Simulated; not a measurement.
# Zn: computed property card

Zn:
```
Zn
1.0
    2.68828     0.00000     0.00000
   -1.34414     2.32812     0.00000
    0.00000     0.00000     4.78636
Zn
2
Direct
  0.33333   0.66667   0.75000
  0.66667   0.33333   0.25000
```

Space group P6_3/mmc (No. 194), hcp (Mg type); conventional cell a = 2.6883 Å, b = 2.6883 Å, c = 4.7864 Å, α = 90.00°, β = 90.00°, γ = 120.00°.

Method: the unnamed program at the PBE level (PAW). Structure relaxed to zero pressure with the same functional. Other levels are named where they apply.

**Cell and energy**

```
Item                 Result
---------------  ----------
Volume per atom    14.98 Å³
Density          7.25 g/cm³
```

**Electronic structure**

```
Property                                                                    Result
------------------------------------  --------------------------------------------
Electronic character                                             metallic (no gap)
Density of states at the Fermi level  0.21 states/eV per atom (mean over ±0.08 eV)
```

**Mechanics**

```
Item                                                                                              Value
--------------------------------------------  ---------------------------------------------------------
Elastic constants (relaxed ions, GPa)         C11 = 120, C12 = 53.1, C13 = 63.8, C33 = 63.7, C44 = 25.9
Mechanical stability                                             stable (all eigenvalues of C positive)
Hill bulk and shear moduli                                                            68.8 and 21.3 GPa
Young's modulus                                                                                57.8 GPa
Poisson's ratio                                                                                    0.36
Debye temperature from the elastic constants                                                      233 K
```

Measured values beside these (the calculation is for a static lattice, so differences also hold thermal and zero-point effects unless the basis says static lattice):

```tsv
quantity	measured	PBE	basis and source
V (Å³/atom)	14.86	14.98	static lattice; 0 K; as given in K. Lejaeghere, V. Van Speybroeck, G. Van Oost et al., Critical reviews in solid state and materials sciences (2013), arXiv:1204.2733
C11 (GPa)	177	120	0 K or low temperature; 0 K; extrapolated to 0 K; zero-point effects included; as given in Musanna Galib, Okan K. Orhan, Mauricio Ponga, The Journal of Physical Chemistry C (2023), arXiv:2209.08184
C12 (GPa)	34.8	53.1	0 K or low temperature; 0 K; extrapolated to 0 K; zero-point effects included; as given in Musanna Galib, Okan K. Orhan, Mauricio Ponga, The Journal of Physical Chemistry C (2023), arXiv:2209.08184
C13 (GPa)	52.8	63.8	0 K or low temperature; 0 K; extrapolated to 0 K; zero-point effects included; as given in Musanna Galib, Okan K. Orhan, Mauricio Ponga, The Journal of Physical Chemistry C (2023), arXiv:2209.08184
C33 (GPa)	68.5	63.7	0 K or low temperature; 0 K; extrapolated to 0 K; zero-point effects included; as given in Musanna Galib, Okan K. Orhan, Mauricio Ponga, The Journal of Physical Chemistry C (2023), arXiv:2209.08184
C44 (GPa)	45.9	25.9	0 K or low temperature; 0 K; extrapolated to 0 K; zero-point effects included; as given in Musanna Galib, Okan K. Orhan, Mauricio Ponga, The Journal of Physical Chemistry C (2023), arXiv:2209.08184
```

Symmetry was held in the PBE relaxation. As this level gives no gap, shear constants depend on the k-mesh and smearing (Fermi–Dirac, 0.1 eV here). Axis ratios of metals converge slowly with the k-mesh, so a and c are less sure than the volume. On the denser mesh and wider smearing of the elastic run this cell carries a stress of 1.3 GPa.

Potentials: the later of the program's two PAW sets.
